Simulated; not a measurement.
# NS (doublet): correlated methods under varied settings at distance N1–S2 = 1.486 Å

Aim: run NS (doublet) at one geometry under a spread of methods and options, and see what each costs and gives.

Method: the settings change from run to run; program: unnamed code, Gaussian basis.

35 further runs of the same task are left out: 1 for a mislabelled method, 11 for a known fault of the program, 19 that didn't finish, 4 set aside as unsound or not needed.

### 1 What is computed

The geometry derives from a PBE0/def2-TZVP stationary point (not a proven minimum). One bond is set to the value named and the two fragments are kept rigid.

2 atoms, charge 0, spin multiplicity 2.

Atoms are counted from 1 here; the program's logs count them from 0.

Bond lengths: N1–S2 1.486 Å.

### 2 CCSD on ROHF/6-31G

The input, in.yaml:

```yaml
crystal:
  periodic: [false, false, false]
  atoms:
    - {symbol: N, position_ang: [0.000000, 0.000000, 0.000000]}
    - {symbol: S, position_ang: [0.000000, 0.000000, 1.485600]}
basis:
  gaussian: {orbitals: 6-31G}
magnetization: {spin_polarized: false, initial_magnetization: 1}
correlation: {method: ccsd, electrons: all}
```

Command:

```console
dft run in.yaml --threads 1 --pin off --events-out ev --progress --plain --max-ram 2393MiB
```

Output (excerpt; [...] marks lines left out):

```text
Functional definition: HF
  name "HF"
  cite "Fock, Z. Phys. 61, 126 (1930) doi:10.1007/BF01340294"
  parent pbe
[...]
272 factors; integrals over basis functions are off by at most 1.4e-4 eV
[...]
mean field -12293.96721303 eV, -451.7949619287 hartree, gradient 1.5e-6 eV, S^2 0.750000; 3 other end points of the search recorded, 0 dependent functions left out
[...]
reference -12293.96721303 eV, -451.7949619287 hartree; 12, 11 occupied and 10, 11 virtual orbitals, 272 factors
second order -4.71806896 eV of doubles, -0.06352331 eV of singles
cycle   1  -4.46552297 eV  change    3.2e-1 eV  update   1.2e-1
[...]
cycle  11  -4.85822901 eV  change   -6.9e-6 eV  update   1.5e-5
WARN: the results are in doubt because among natural orbitals full CI differs from the method by -0.095 eV
Total energy: -12298.82544204 eV, -451.9734985518 hartree
In doubt: among natural orbitals full CI differs from the method by -0.095 eV
```

It took 0.3 s on 1 thread of AMD EPYC 9R45, shared host.

From the report: correlation -4.8582 eV; T1 0.023; largest double amplitude 0.16. Mind the lines of doubt at the end of the log.

### 3 CISD/def2-SVP

The input, in.yaml:

```yaml
crystal:
  periodic: [false, false, false]
  atoms:
    - {symbol: N, position_ang: [0.000000, 0.000000, 0.000000]}
    - {symbol: S, position_ang: [0.000000, 0.000000, 1.485600]}
basis:
  gaussian: {orbitals: def2-SVP}
magnetization: {spin_polarized: false, initial_magnetization: 1}
hamiltonian: {pseudopotentials: {relativity: scalar}}
correlation: {active_space: {ras: {orbitals: [11, 1, 20], electrons: 23, max_holes: 2, max_particles: 2}, fixed_orbitals: true}}
```

Same command.

Output:

```text
Functional definition: HF
  name "HF"
  cite "Fock, Z. Phys. 61, 126 (1930) doi:10.1007/BF01340294"
  parent pbe
  exchange = exact_x
  correlation = 0
302 factors; integrals over basis functions are off by at most 1.2e-3 eV
mean field evaluation 1: about -12317.7215 eV, gradient 1.9e1 eV
mean field evaluation 2: about -12317.7260 eV, gradient 1.9e1 eV
mean field evaluation 4: about -12318.9250 eV, gradient 2.2e0 eV
mean field evaluation 8: about -12318.9925 eV, gradient 2.0e-1 eV
mean field evaluation 16: about -12318.2428 eV, gradient 1.2e1 eV
mean field -12318.99439089 eV, -452.7146937510 hartree, gradient 1.8e-6 eV, S^2 0.750000; 2 other end points of the search recorded, 0 dependent functions left out
reference -12318.99439089 eV, -452.7146937510 hartree; 12, 11 occupied and 20, 21 virtual orbitals, 302 factors
state -12326.67893252 eV, -452.9970954469 hartree
Total energy: -12326.67893252 eV, -452.9970954469 hartree
Relativity: scalar
```

It took 5.5 s on 1 thread of AMD EPYC 9R45, shared host.

From the report: 33,563 determinants.

### 4 CCSDT(Q)/B/def2-SVP

The input, in.yaml:

```yaml
crystal:
  periodic: [false, false, false]
  atoms:
    - {symbol: N, position_ang: [0.000000, 0.000000, 0.000000]}
    - {symbol: S, position_ang: [0.000000, 0.000000, 1.485600]}
basis:
  gaussian: {orbitals: def2-SVP}
magnetization: {spin_polarized: true, initial_magnetization: 1}
hamiltonian: {xc: {name: B3LYP}}
correlation: {method: ccsdt_q_b, electrons: valence}
scf: {lower_state_search: light}
output: {forces: true}
```

Launched as before.

Output (excerpt; [...] marks lines left out):

```text
Functional definition: B3LYP
  name "B3LYP"
  cite "Stephens, Devlin, Chabalowski & Frisch, J. Phys. Chem. 98, 11623 (1994) doi:10.1021/j100096a001"
  cite "Becke, Phys. Rev. A 38, 3098 (1988) doi:10.1103/PhysRevA.38.3098"
  cite "Lee, Yang & Parr, Phys. Rev. B 37, 785 (1988) doi:10.1103/PhysRevB.37.785"
  cite "Vosko, Wilk & Nusair, Can. J. Phys. 58, 1200 (1980) doi:10.1139/p80-159"
[...]
518 factors; integrals over basis functions are off by at most 2.5e-7 eV
[...]
mean field -12318.74920438 eV, -452.7056833127 hartree, gradient 6.5e-6 eV, S^2 0.755026; 0 other end points of the search recorded, 0 dependent functions left out
6 core orbitals not correlated: weight in the atoms' cores, before any rotation towards them, 1.000 or more for the frozen orbitals, at most 0.000 for the correlated occupied ones
reference -12291.82629834 eV, -451.7162847648 hartree; 6, 5 occupied and 20, 21 virtual orbitals, 518 factors
second order -8.06491513 eV of doubles, -0.24439172 eV of singles
cycle   1  -7.68979461 eV  change    6.1e-1 eV  update   1.2e-1
[...]
cycle  18  -8.56741711 eV  change   -8.5e-7 eV  update   4.5e-7
perturbative correction -0.04988341 eV, -0.0018331814 hartree
[...]
Total energy: -12300.44359886 eV, -452.0329647178 hartree
Atom 0 at     0.000000     0.000000     0.000000 Å, force     0.000000     0.000000    -2.204129 eV/Å
Atom 1 at     0.000000     0.000000     1.485600 Å, force     0.000000    -0.000000     2.204129 eV/Å
Dipole moment:    -0.000000     0.000000     0.397042 e Å
```

Wall time 28 s (1 thread of AMD EPYC 9R45, shared host); peak memory 0.73 GiB.

From the report: ⟨S²⟩ of the determinant 0.755 (pure doublet: 0.75); correlation -8.6173 eV; T1 0.007; largest double amplitude 0.16. The orbitals are Kohn-Sham ones, so correlation energy and T1 don't compare with those on Hartree-Fock orbitals.

### 5 The runs in one table

 † marks a result that the program doubts.

| level | correlated | functions | energy (eV) | time |
| --- | --- | --- | --- | --- |
| CCSD on ROHF/6-31G † | all | 22 | -12298.8254 | 0.3 s |
| CISD/def2-SVP (relativity set) | all | 32 | -12326.6789 | 5.5 s |
| CCSDT(Q)/B/def2-SVP (on B3LYP orbitals) | valence | 32 | -12300.4436 | 28 s |

### 6 Summary of results

| quantity | value |
| --- | --- |
| runs | 3 |
| quickest | CCSD on ROHF/6-31G †, 0.3 s |
| slowest | CCSDT(Q)/B/def2-SVP (on B3LYP orbitals), 28 s |

In words: Total energies in different bases, with other cores or another treatment of relativity can't be set against each other. CCSDT(Q)/B/def2-SVP (on B3LYP orbitals) took 93 times as long as CCSD on ROHF/6-31G †; the jobs differ in more than the method.
